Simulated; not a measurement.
# AlBH₂ (triplet): inputs that go wrong at distance B1–H3 = 1.460 Å

3 inputs are run for AlBH₂ (triplet) as typed; the log has to tell whether the result can be used and what must change.

Computed with an electronic-structure code, Gaussian basis. Level: the settings change from run to run.

16 further runs of the same task are left out: 1 for a mislabelled method, 12 that didn't finish, 3 set aside as unsound or not needed.

**1. The geometry**

The geometry derives from a PBE0/def2-TZVP stationary point (not a proven minimum). One bond is set to the value named and the two fragments are kept rigid.

4 atoms, charge 0, spin multiplicity 3.

Atoms are counted from 1 here; the program's logs count them from 0.

Bond lengths: B1–Al2 2.058 Å, B1–H4 1.195 Å. Angles: Al2–B1–H4 115.6°.

**2. Try 1**

The input, in.yaml:

```yaml
crystal:
  periodic: [false, false, false]
  atoms:
    - {symbol: B, position_ang: [0.000000, -0.006044, 1.365986]}
    - {symbol: Al, position_ang: [0.000000, -0.006044, -0.692291]}
    - {symbol: H, position_ang: [0.000000, 1.310282, 1.997559]}
    - {symbol: H, position_ang: [0.000000, -1.083656, 1.883024]}
basis:
  gaussian: {orbitals: 6-31G, fitting: {mean_field: def2-universal-jkfit}}
magnetization: {spin_polarized: false, initial_magnetization: 2}
correlation: {method: sc_nevpt2, electrons: outside_noble_gas, active_space: {window: {electrons: 4, orbitals: 4}, states: [{multiplicity: 3, weights: [1, 1, 1, 1, 1, 1, 1, 1, 1, 1, 1, 1, 1, 1, 1, 1, 1, 1, 1, 1, 1, 1, 1, 1, 1, 1, 1, 1, 1, 1]}]}}
```

Command:

```bash
$ dft run in.yaml --threads 1 --pin off --events-out ev --progress --plain --max-ram 2393MiB
```

What it wrote:

```text
Functional definition: HF
  name "HF"
  cite "Fock, Z. Phys. 61, 126 (1930) doi:10.1007/BF01340294"
  parent pbe
  exchange = exact_x
  correlation = 0
239 factors; integrals over basis functions are off by at most 1.0e-1 eV
mean field evaluation 1: about -7281.3358 eV, gradient 8.9e0 eV
mean field evaluation 2: about -7281.9264 eV, gradient 4.2e0 eV
mean field evaluation 4: about -7282.1006 eV, gradient 6.4e-1 eV
mean field evaluation 8: about -7282.2005 eV, gradient 1.1e-2 eV
mean field evaluation 16: about -7281.7015 eV, gradient 1.1e0 eV
mean field evaluation 32: about -7282.2000 eV, gradient 7.5e-2 eV
mean field -7282.20053900 eV, -267.6159337555 hartree, gradient 2.7e-6 eV, S^2 2.000000; 7 other end points of the search recorded, 0 dependent functions left out
reference -7282.20053900 eV, -267.6159337555 hartree; 11, 9 occupied and 15, 17 virtual orbitals, 239 factors
Error: 30 states are sought, and the space of determinants holds 15 states of this symmetry and spin
```

Wall time 0.21 s (1 thread of Arm Neoverse V1, shared host).

Diagnosis: The run stopped with an error. The list of states asked for (weights, spin or count) can't be met. Cure: mend what the message names.

**3. Try 2**

The input, in.yaml:

```yaml
crystal:
  periodic: [false, false, false]
  atoms:
    - {symbol: B, position_ang: [0.050000, -0.006044, -0.692291]}
    - {symbol: Al, position_ang: [0.000000, -0.006044, -0.692291]}
    - {symbol: H, position_ang: [0.000000, 1.310282, 1.997559]}
    - {symbol: H, position_ang: [0.000000, -1.083656, 1.883024]}
basis:
  gaussian: {orbitals: 6-31G}
magnetization: {spin_polarized: false, initial_magnetization: 2}
correlation: {method: ccsdt_q_b, electrons: outside_noble_gas}
accuracy: high
output: {forces: true}
```

The command is unchanged.

What it wrote (excerpt; [...] marks lines left out):

```text
Functional definition: HF
  name "HF"
  cite "Fock, Z. Phys. 61, 126 (1930) doi:10.1007/BF01340294"
  parent pbe
[...]
488 factors; integrals over basis functions are off by at most 3.4e-9 eV
[...]
mean field 6516.23511448 eV, 239.4672235944 hartree, gradient 3.0e-8 eV, S^2 2.000000; 0 other end points of the search recorded, 0 dependent functions left out
[...]
6 core orbitals not correlated: weight in the atoms' cores, before any rotation towards them, 0.458 or more for the frozen orbitals, at most 0.113 for the correlated occupied ones
reference 6516.23511448 eV, 239.4672235944 hartree; 5, 3 occupied and 15, 17 virtual orbitals, 488 factors
second order -0.28309405 eV of doubles, -0.00030680 eV of singles
cycle   1  -0.30974494 eV  change   -2.6e-2 eV  update   6.6e-3
[...]
cycle  12  -0.31553402 eV  change   4.9e-11 eV  update  1.8e-10
perturbative correction 0.00005515 eV, 0.0000020268 hartree
[...]
Total energy: 6515.91963561 eV, 239.4556299598 hartree
Atom 0 at     0.050000    -0.006044    -0.692291 Å, force 345165.687026    -0.322281    -1.386968 eV/Å
Atom 1 at     0.000000    -0.006044    -0.692291 Å, force -345165.660920     0.338550     2.179301 eV/Å
Atom 2 at     0.000000     1.310282     1.997559 Å, force    -0.018483     0.239460    -0.362707 eV/Å
Atom 3 at     0.000000    -1.083656     1.883024 Å, force    -0.007623    -0.255730    -0.429626 eV/Å
Dipole moment:    -0.394832     0.001662    -0.005970 e Å
```

Wall time 13 s (1 thread of Arm Neoverse V1, shared host).

Diagnosis: The run converged, which proves nothing about the input. One atom lies on top of another. The shortest distance is 0.05 Å, against 1.20 Å in the geometry of step 1. Its energy belongs to another geometry. To mend it, restore its position.

**4. Try 3**

The input, in.yaml:

```yaml
crystal:
  periodic: [false, false, false]
  atoms:
    - {symbol: B, position_ang: [0.000000, 0.043956, -0.692291]}
    - {symbol: Al, position_ang: [0.000000, -0.006044, -0.692291]}
    - {symbol: H, position_ang: [0.000000, 1.310282, 1.997559]}
    - {symbol: H, position_ang: [0.000000, -1.083656, 1.883024]}
basis:
  gaussian: {orbitals: 6-31G}
magnetization: {spin_polarized: true, initial_magnetization: 2}
hamiltonian: {xc: {name: PBE}}
correlation: {method: bccd, electrons: valence}
accuracy: high
output: {forces: true}
```

The command is unchanged.

What it wrote (excerpt; [...] marks lines left out):

```text
Functional definition: PBE
  name "PBE"
  cite "Perdew, Burke & Ernzerhof, Phys. Rev. Lett. 77, 3865 (1996) doi:10.1103/PhysRevLett.77.3865"
  parent pbe
[...]
488 factors; integrals over basis functions are off by at most 3.4e-9 eV
[...]
mean field 6496.51038185 eV, 238.7423530399 hartree, gradient 6.2e-8 eV, S^2 2.000066; 0 other end points of the search recorded, 0 dependent functions left out
6 core orbitals not correlated: weight in the atoms' cores, before any rotation towards them, 0.458 or more for the frozen orbitals, at most 0.117 for the correlated occupied ones
reference 6516.40486419 eV, 239.4734617812 hartree; 5, 3 occupied and 15, 17 virtual orbitals, 488 factors
second order -0.27645642 eV of doubles, -0.14925100 eV of singles
cycle   1  -0.46808380 eV  change   -4.7e-2 eV  update   9.1e-3
[...]
cycle  13  -0.47204167 eV  change  -2.3e-11 eV  update  9.5e-11
[...]
Total energy: 6515.93282252 eV, 239.4561145696 hartree
Atom 0 at     0.000000     0.043956    -0.692291 Å, force    -0.000000 345166.970739    -2.375256 eV/Å
Atom 1 at     0.000000    -0.006044    -0.692291 Å, force     0.000000 -345166.865000     3.196993 eV/Å
Atom 2 at     0.000000     1.310282     1.997559 Å, force    -0.000000     0.016300    -0.433259 eV/Å
Atom 3 at     0.000000    -1.083656     1.883024 Å, force    -0.000000    -0.122039    -0.388478 eV/Å
Dipole moment:    -0.000000    -0.395680    -0.005746 e Å
```

It took 6 s on 1 thread of Arm Neoverse V1, shared host.

**Diagnosis.** The run converged, which proves nothing about the input. One atom lies on top of another. The shortest distance is 0.05 Å, against 1.20 Å in the geometry of step 1. Its energy belongs to another geometry. To mend it, restore its position.

**5. How the runs ended**

```csv
try,level,ended,cause,time
1,"NEVPT2(4,4)/6-31G",stopped by an error,"the list of states asked for (weights, spin or count) can't be met",0.21 s
2,CCSDT(Q)/B on ROHF/6-31G,converged,one atom lies on top of another,13 s
3,BCCD/6-31G,converged,one atom lies on top of another,6 s
```

1 stopped by an error, 2 converged. The input that converges on a wrong geometry or spin is the dangerous one: no error points at it, so geometry and ⟨S²⟩ have to be checked.
